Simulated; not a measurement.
# MgNaH (singlet): wB97M-V, B2PLYP, RKS PBE0 over a scan of the distance Mg2–H3, cc-pVTZ, part 2 of 3

Gaussian basis; cc-pVTZ, all electrons in the functionals, frozen cores in the correlation of double hybrids and RPA. The steps go on from the part before.

**11. wB97M-V, 4.603 Å**

in.yaml reads:

```yaml
crystal:
  periodic: [false, false, false]
  atoms:
    - {symbol: Na, position_ang: [0.000000, 0.000000, -3.545067]}
    - {symbol: Mg, position_ang: [0.000000, 0.000000, -0.528967]}
    - {symbol: H, position_ang: [0.000000, 0.000000, 4.074033]}
basis:
  gaussian: {orbitals: cc-pVTZ}
magnetization: {spin_polarized: true, initial_magnetization: 0}
hamiltonian: {xc: {name: wB97M-V}}
output: {forces: true, orbitals: {seedname: orbitals}}
```

On the command line:

```console
> dft run in.yaml --threads 1 --pin off --events-out ev --progress --plain --max-ram 2393MiB
```

The log of the run:

```text
Functional definition: wB97M-V
  name "wB97M-V"
  cite "Mardirossian & Head-Gordon, J. Chem. Phys. 144, 214110 (2016) doi:10.1063/1.4952647"
  cite "Becke, J. Chem. Phys. 107, 8554 (1997) doi:10.1063/1.475007"
  cite "Vydrov & Van Voorhis, J. Chem. Phys. 133, 244103 (2010) doi:10.1063/1.3521275"
  # Of w^i u^j: cxij and so on, Table III.
  parameter omega = 0.3/bohr
  parameter cx = 0.15
  parameter cx01 = 1.007
  parameter cx10 = 0.259
  parameter css00 = 0.443
  parameter css04 = -1.437
  parameter css10 = -4.535
  parameter css20 = -3.390
  parameter css43 = 4.278
  parameter cos00 = 1.000
  parameter cos10 = 1.358
  parameter cos20 = 2.924
  parameter cos21 = -8.812
  parameter cos60 = -1.390
  parameter cos61 = 9.142
  parameter b = 6.0
  parameter c = 0.01
  gx(w, u) = 1 - cx + cx01*u + cx10*w
  gss(w, u) = css00 + css04*u^4 + css10*w + css20*w^2 + css43*w^4*u^3
  gos(w, u) = cos00 + cos10*w + (cos20 + cos21*u)*w^2 + (cos60 + cos61*u)*w^6
  exchange = spin_sum(e_x_unif_sr(omega)*gx(b97_w, b97_u_x)) + cx*exact_x_sr(omega) + exact_x_lr(omega)
  correlation = spin_sum(e_c_pw_mod_same_spin*gss(b97_w, b97_u_same))
      + integral(e_c_pw_mod_opposite_spin*gos(b97_w_opposite, b97_u_opposite)) + vv10(b, c)
598 factors; their error is unknown
183 factors; integrals over basis functions are off by at most 1.8e-4 eV
mean field evaluation 1: about -9869.6411 eV, gradient 1.0e1 eV
mean field evaluation 2: about -9859.2888 eV, gradient 9.6e0 eV
mean field evaluation 4: about -9870.3208 eV, gradient 7.3e0 eV
mean field evaluation 8: about -9872.0085 eV, gradient 2.7e-1 eV
mean field evaluation 16: about -9872.0697 eV, gradient 1.3e-3 eV
mean field evaluation 32: about -9872.8499 eV, gradient 4.9e0 eV
mean field evaluation 64: about -9872.9146 eV, gradient 2.7e-2 eV
mean field evaluation 96: about -9871.7521 eV, gradient 4.7e0 eV
mean field -9872.91467786 eV, -362.8229223093 hartree, gradient 7.2e-5 eV, S^2 0.998389; 5 other end points of the search recorded, 0 dependent functions left out
the calculation of the forces begins
reference -9872.91472995 eV, -362.8229242238 hartree; 12, 12 occupied and 70, 70 virtual orbitals, 598 factors
Total energy: -9872.91472995 eV, -362.8229242238 hartree
Atom 0 at     0.000000     0.000000    -3.545067 Å, force    -0.000000    -0.000000    -0.392193 eV/Å
Atom 1 at     0.000000     0.000000    -0.528967 Å, force    -0.000000    -0.000000     0.411041 eV/Å
Atom 2 at     0.000000     0.000000     4.074033 Å, force     0.000000    -0.000000    -0.018848 eV/Å
Dipole moment:     0.000000    -0.000000    -0.128689 e Å
```

It took 2.1 min on 1 thread of Arm Neoverse V1, shared host; peak memory 0.33 GiB.

From the report: ⟨S²⟩ of the determinant 0.998 (pure singlet: 0.00). The determinant is far from a pure spin state, so its energy mixes those of several spin states (harmless only where they are near-degenerate, as at dissociation).

From 1.747 Å: +2.571 eV.

**12. wB97M-V, 5.875 Å**

in.yaml reads:

```yaml
crystal:
  periodic: [false, false, false]
  atoms:
    - {symbol: Na, position_ang: [0.000000, 0.000000, -3.969067]}
    - {symbol: Mg, position_ang: [0.000000, 0.000000, -0.952967]}
    - {symbol: H, position_ang: [0.000000, 0.000000, 4.922033]}
basis:
  gaussian: {orbitals: cc-pVTZ}
magnetization: {spin_polarized: true, initial_magnetization: 0}
hamiltonian: {xc: {name: wB97M-V}}
output: {forces: true, orbitals: {seedname: orbitals}}
```

The command is unchanged.

The log of the run:

```text
Functional definition: wB97M-V
  name "wB97M-V"
  cite "Mardirossian & Head-Gordon, J. Chem. Phys. 144, 214110 (2016) doi:10.1063/1.4952647"
  cite "Becke, J. Chem. Phys. 107, 8554 (1997) doi:10.1063/1.475007"
  cite "Vydrov & Van Voorhis, J. Chem. Phys. 133, 244103 (2010) doi:10.1063/1.3521275"
  # Of w^i u^j: cxij and so on, Table III.
  parameter omega = 0.3/bohr
  parameter cx = 0.15
  parameter cx01 = 1.007
  parameter cx10 = 0.259
  parameter css00 = 0.443
  parameter css04 = -1.437
  parameter css10 = -4.535
  parameter css20 = -3.390
  parameter css43 = 4.278
  parameter cos00 = 1.000
  parameter cos10 = 1.358
  parameter cos20 = 2.924
  parameter cos21 = -8.812
  parameter cos60 = -1.390
  parameter cos61 = 9.142
  parameter b = 6.0
  parameter c = 0.01
  gx(w, u) = 1 - cx + cx01*u + cx10*w
  gss(w, u) = css00 + css04*u^4 + css10*w + css20*w^2 + css43*w^4*u^3
  gos(w, u) = cos00 + cos10*w + (cos20 + cos21*u)*w^2 + (cos60 + cos61*u)*w^6
  exchange = spin_sum(e_x_unif_sr(omega)*gx(b97_w, b97_u_x)) + cx*exact_x_sr(omega) + exact_x_lr(omega)
  correlation = spin_sum(e_c_pw_mod_same_spin*gss(b97_w, b97_u_same))
      + integral(e_c_pw_mod_opposite_spin*gos(b97_w_opposite, b97_u_opposite)) + vv10(b, c)
598 factors; their error is unknown
183 factors; integrals over basis functions are off by at most 1.8e-4 eV
mean field evaluation 1: about -9869.0948 eV, gradient 9.9e0 eV
mean field evaluation 2: about -9859.6675 eV, gradient 8.1e0 eV
mean field evaluation 4: about -9869.4324 eV, gradient 7.7e0 eV
mean field evaluation 8: about -9870.6973 eV, gradient 5.5e0 eV
mean field evaluation 16: about -9871.4257 eV, gradient 5.3e-2 eV
mean field evaluation 32: about -9872.3547 eV, gradient 1.5e1 eV
mean field evaluation 64: about -9872.9085 eV, gradient 3.8e-3 eV
mean field evaluation 96: about -9872.9085 eV, gradient 6.0e-4 eV
mean field evaluation 128: about -9872.9085 eV, gradient 1.0e-2 eV
mean field -9872.90850574 eV, -362.8226954881 hartree, gradient 4.6e-5 eV, S^2 1.006444; 4 other end points of the search recorded, 0 dependent functions left out
the calculation of the forces begins
reference -9872.90856048 eV, -362.8226975000 hartree; 12, 12 occupied and 70, 70 virtual orbitals, 598 factors
Total energy: -9872.90856048 eV, -362.8226975000 hartree
Atom 0 at     0.000000     0.000000    -3.969067 Å, force    -0.000000    -0.000000    -0.401504 eV/Å
Atom 1 at     0.000000     0.000000    -0.952967 Å, force     0.000000     0.000000     0.403318 eV/Å
Atom 2 at     0.000000     0.000000     4.922033 Å, force     0.000000     0.000000    -0.001814 eV/Å
Dipole moment:     0.000000    -0.000000    -0.087446 e Å
```

It took 2.5 min on 1 thread of Arm Neoverse V1, shared host; peak memory 0.3 GiB.

From the report: ⟨S²⟩ of the determinant 1.006 (pure singlet: 0.00). The determinant is far from a pure spin state, so its energy mixes those of several spin states (harmless only where they are near-degenerate, as at dissociation).

From 1.747 Å: +2.577 eV.

**13. B2PLYP, 1.427 Å**

in.yaml reads:

```yaml
crystal:
  periodic: [false, false, false]
  atoms:
    - {symbol: Na, position_ang: [0.000000, 0.000000, 2.486400]}
    - {symbol: Mg, position_ang: [0.000000, 0.000000, -0.529700]}
    - {symbol: H, position_ang: [0.000000, 0.000000, -1.956700]}
basis:
  gaussian: {orbitals: cc-pVTZ}
hamiltonian: {xc: {name: B2PLYP}}
correlation: {electrons: outside_noble_gas}
```

Launched as before.

The log of the run, cut to the lines that bear on the results:

```text
Functional definition: B2PLYP
  name "B2PLYP"
  cite "Grimme, J. Chem. Phys. 124, 034108 (2006) doi:10.1063/1.2148954"
  cite "Becke, Phys. Rev. A 38, 3098 (1988) doi:10.1103/PhysRevA.38.3098"
  cite "Lee, Yang & Parr, Phys. Rev. B 37, 785 (1988) doi:10.1103/PhysRevB.37.785"
[...]
464 factors; integrals over basis functions are off by at most 1.4e-3 eV
[...]
mean field -9868.95075284 eV, -362.6772507518 hartree, gradient 5.9e-6 eV, S^2 0.000000; 0 other end points of the search recorded, 0 dependent functions left out
10 core orbitals not correlated: weight in the atoms' cores, before any rotation towards them, 1.000 or more for the frozen orbitals, at most 0.000 for the correlated occupied ones
reference -9868.95089450 eV, -362.6772559577 hartree; 2, 2 occupied and 70, 70 virtual orbitals, 464 factors
second order -1.88088856 eV of doubles, -0.00000000 eV of singles
Total energy: -9869.45873441 eV, -362.6959187301 hartree
```

Wall time 2.6 s (1 thread of Arm Neoverse V1, shared host).

**14. B2PLYP, 1.603 Å**

in.yaml reads:

```yaml
crystal:
  periodic: [false, false, false]
  atoms:
    - {symbol: Na, position_ang: [0.000000, 0.000000, 2.545067]}
    - {symbol: Mg, position_ang: [0.000000, 0.000000, -0.471033]}
    - {symbol: H, position_ang: [0.000000, 0.000000, -2.074033]}
basis:
  gaussian: {orbitals: cc-pVTZ}
hamiltonian: {xc: {name: B2PLYP}}
correlation: {electrons: outside_noble_gas}
```

The command is unchanged.

The log of the run, cut to the lines that bear on the results:

```text
Functional definition: B2PLYP
  name "B2PLYP"
  cite "Grimme, J. Chem. Phys. 124, 034108 (2006) doi:10.1063/1.2148954"
  cite "Becke, Phys. Rev. A 38, 3098 (1988) doi:10.1103/PhysRevA.38.3098"
  cite "Lee, Yang & Parr, Phys. Rev. B 37, 785 (1988) doi:10.1103/PhysRevB.37.785"
[...]
464 factors; integrals over basis functions are off by at most 2.0e-3 eV
[...]
mean field -9869.46434349 eV, -362.6961248601 hartree, gradient 5.9e-6 eV, S^2 0.000000; 0 other end points of the search recorded, 0 dependent functions left out
10 core orbitals not correlated: weight in the atoms' cores, before any rotation towards them, 1.000 or more for the frozen orbitals, at most 0.000 for the correlated occupied ones
reference -9869.46448649 eV, -362.6961301152 hartree; 2, 2 occupied and 70, 70 virtual orbitals, 464 factors
second order -1.87154485 eV of doubles, -0.00000000 eV of singles
Total energy: -9869.96980360 eV, -362.7147001765 hartree
```

Run time: 2.5 s. Hardware: 1 thread of Arm Neoverse V1, shared host.

**15. B2PLYP, 1.747 Å**

in.yaml reads:

```yaml
crystal:
  periodic: [false, false, false]
  atoms:
    - {symbol: Na, position_ang: [0.000000, 0.000000, 2.593200]}
    - {symbol: Mg, position_ang: [0.000000, 0.000000, -0.422900]}
    - {symbol: H, position_ang: [0.000000, 0.000000, -2.170300]}
basis:
  gaussian: {orbitals: cc-pVTZ}
hamiltonian: {xc: {name: B2PLYP}}
correlation: {electrons: outside_noble_gas}
```

The command is unchanged.

The log of the run, cut to the lines that bear on the results:

```text
Functional definition: B2PLYP
  name "B2PLYP"
  cite "Grimme, J. Chem. Phys. 124, 034108 (2006) doi:10.1063/1.2148954"
  cite "Becke, Phys. Rev. A 38, 3098 (1988) doi:10.1103/PhysRevA.38.3098"
  cite "Lee, Yang & Parr, Phys. Rev. B 37, 785 (1988) doi:10.1103/PhysRevB.37.785"
[...]
466 factors; integrals over basis functions are off by at most 1.0e-3 eV
[...]
mean field -9869.55681973 eV, -362.6995232993 hartree, gradient 6.4e-6 eV, S^2 0.000000; 0 other end points of the search recorded, 0 dependent functions left out
10 core orbitals not correlated: weight in the atoms' cores, before any rotation towards them, 1.000 or more for the frozen orbitals, at most 0.000 for the correlated occupied ones
reference -9869.55696332 eV, -362.6995285759 hartree; 2, 2 occupied and 70, 70 virtual orbitals, 466 factors
second order -1.87101628 eV of doubles, -0.00000000 eV of singles
Total energy: -9870.06213771 eV, -362.7180933925 hartree
```

It took 2.7 s on 1 thread of Arm Neoverse V1, shared host.

**16. B2PLYP, 1.925 Å**

in.yaml reads:

```yaml
crystal:
  periodic: [false, false, false]
  atoms:
    - {symbol: Na, position_ang: [0.000000, 0.000000, -2.652400]}
    - {symbol: Mg, position_ang: [0.000000, 0.000000, 0.363700]}
    - {symbol: H, position_ang: [0.000000, 0.000000, 2.288700]}
basis:
  gaussian: {orbitals: cc-pVTZ}
hamiltonian: {xc: {name: B2PLYP}}
correlation: {electrons: outside_noble_gas}
```

The command is unchanged.

The log of the run, cut to the lines that bear on the results:

```text
Functional definition: B2PLYP
  name "B2PLYP"
  cite "Grimme, J. Chem. Phys. 124, 034108 (2006) doi:10.1063/1.2148954"
  cite "Becke, Phys. Rev. A 38, 3098 (1988) doi:10.1103/PhysRevA.38.3098"
  cite "Lee, Yang & Parr, Phys. Rev. B 37, 785 (1988) doi:10.1103/PhysRevB.37.785"
[...]
468 factors; integrals over basis functions are off by at most 1.1e-3 eV
[...]
mean field -9869.44735767 eV, -362.6955006425 hartree, gradient 7.4e-6 eV, S^2 0.000000; 0 other end points of the search recorded, 0 dependent functions left out
10 core orbitals not correlated: weight in the atoms' cores, before any rotation towards them, 1.000 or more for the frozen orbitals, at most 0.000 for the correlated occupied ones
reference -9869.44750211 eV, -362.6955059508 hartree; 2, 2 occupied and 70, 70 virtual orbitals, 468 factors
second order -1.87811009 eV of doubles, -0.00000000 eV of singles
Total energy: -9869.95459184 eV, -362.7141411545 hartree
```

It took 2.5 s on 1 thread of Arm Neoverse V1, shared host.

From 1.747 Å: +0.108 eV.

**17. B2PLYP, 2.150 Å**

in.yaml reads:

```yaml
crystal:
  periodic: [false, false, false]
  atoms:
    - {symbol: Na, position_ang: [0.000000, 0.000000, 2.727400]}
    - {symbol: Mg, position_ang: [0.000000, 0.000000, -0.288700]}
    - {symbol: H, position_ang: [0.000000, 0.000000, -2.438700]}
basis:
  gaussian: {orbitals: cc-pVTZ}
hamiltonian: {xc: {name: B2PLYP}}
correlation: {electrons: outside_noble_gas}
```

Launched as before.

The log of the run, cut to the lines that bear on the results:

```text
Functional definition: B2PLYP
  name "B2PLYP"
  cite "Grimme, J. Chem. Phys. 124, 034108 (2006) doi:10.1063/1.2148954"
  cite "Becke, Phys. Rev. A 38, 3098 (1988) doi:10.1103/PhysRevA.38.3098"
  cite "Lee, Yang & Parr, Phys. Rev. B 37, 785 (1988) doi:10.1103/PhysRevB.37.785"
[...]
465 factors; integrals over basis functions are off by at most 9.5e-4 eV
[...]
mean field -9869.13384346 eV, -362.6839792080 hartree, gradient 9.7e-6 eV, S^2 0.000000; 0 other end points of the search recorded, 0 dependent functions left out
10 core orbitals not correlated: weight in the atoms' cores, before any rotation towards them, 1.000 or more for the frozen orbitals, at most 0.000 for the correlated occupied ones
reference -9869.13398962 eV, -362.6839845794 hartree; 2, 2 occupied and 70, 70 virtual orbitals, 465 factors
second order -1.89752283 eV of doubles, -0.00000000 eV of singles
Total energy: -9869.64632079 eV, -362.7028124024 hartree
```

Wall time 2.6 s (1 thread of Arm Neoverse V1, shared host).

From 1.747 Å: +0.416 eV.

**18. B2PLYP, 2.414 Å**

in.yaml reads:

```yaml
crystal:
  periodic: [false, false, false]
  atoms:
    - {symbol: Na, position_ang: [0.000000, 0.000000, -2.815400]}
    - {symbol: Mg, position_ang: [0.000000, 0.000000, 0.200700]}
    - {symbol: H, position_ang: [0.000000, 0.000000, 2.614700]}
basis:
  gaussian: {orbitals: cc-pVTZ}
hamiltonian: {xc: {name: B2PLYP}}
correlation: {electrons: outside_noble_gas}
```

Launched as before.

The log of the run, cut to the lines that bear on the results:

```text
Functional definition: B2PLYP
  name "B2PLYP"
  cite "Grimme, J. Chem. Phys. 124, 034108 (2006) doi:10.1063/1.2148954"
  cite "Becke, Phys. Rev. A 38, 3098 (1988) doi:10.1103/PhysRevA.38.3098"
  cite "Lee, Yang & Parr, Phys. Rev. B 37, 785 (1988) doi:10.1103/PhysRevB.37.785"
[...]
463 factors; integrals over basis functions are off by at most 1.4e-3 eV
[...]
mean field -9868.67872921 eV, -362.6672540679 hartree, gradient 3.7e-6 eV, S^2 0.000000; 0 other end points of the search recorded, 0 dependent functions left out
10 core orbitals not correlated: weight in the atoms' cores, before any rotation towards them, 1.000 or more for the frozen orbitals, at most 0.000 for the correlated occupied ones
reference -9868.67887762 eV, -362.6672595219 hartree; 2, 2 occupied and 70, 70 virtual orbitals, 463 factors
second order -1.93364249 eV of doubles, -0.00000000 eV of singles
Total energy: -9869.20096110 eV, -362.6864457356 hartree
```

Run time: 2.6 s. Hardware: 1 thread of Arm Neoverse V1, shared host.

From 1.747 Å: +0.861 eV.

**19. B2PLYP, 2.766 Å**

in.yaml reads:

```yaml
crystal:
  periodic: [false, false, false]
  atoms:
    - {symbol: Na, position_ang: [0.000000, 0.000000, 2.932733]}
    - {symbol: Mg, position_ang: [0.000000, 0.000000, -0.083367]}
    - {symbol: H, position_ang: [0.000000, 0.000000, -2.849367]}
basis:
  gaussian: {orbitals: cc-pVTZ}
magnetization: {spin_polarized: true, initial_magnetization: 0}
hamiltonian: {xc: {name: B2PLYP}}
correlation: {electrons: outside_noble_gas}
```

The command is unchanged.

The log of the run, cut to the lines that bear on the results:

```text
Functional definition: B2PLYP
  name "B2PLYP"
  cite "Grimme, J. Chem. Phys. 124, 034108 (2006) doi:10.1063/1.2148954"
  cite "Becke, Phys. Rev. A 38, 3098 (1988) doi:10.1103/PhysRevA.38.3098"
  cite "Lee, Yang & Parr, Phys. Rev. B 37, 785 (1988) doi:10.1103/PhysRevB.37.785"
[...]
460 factors; integrals over basis functions are off by at most 1.8e-3 eV
[...]
mean field -9868.08221090 eV, -362.6453324242 hartree, gradient 1.8e-6 eV, S^2 0.145509; 7 other end points of the search recorded, 0 dependent functions left out
10 core orbitals not correlated: weight in the atoms' cores, before any rotation towards them, 1.000 or more for the frozen orbitals, at most 0.000 for the correlated occupied ones
reference -9868.08236124 eV, -362.6453379492 hartree; 2, 2 occupied and 70, 70 virtual orbitals, 460 factors
second order -1.85221694 eV of doubles, -0.00000000 eV of singles
Total energy: -9868.58245981 eV, -362.6637162327 hartree
```

It took 18 s on 1 thread of Arm Neoverse V1, shared host.

From the report: ⟨S²⟩ of the determinant 0.146 (pure singlet: 0.00).

From 1.747 Å: +1.480 eV.

(Part 2 of 3 ends here.)
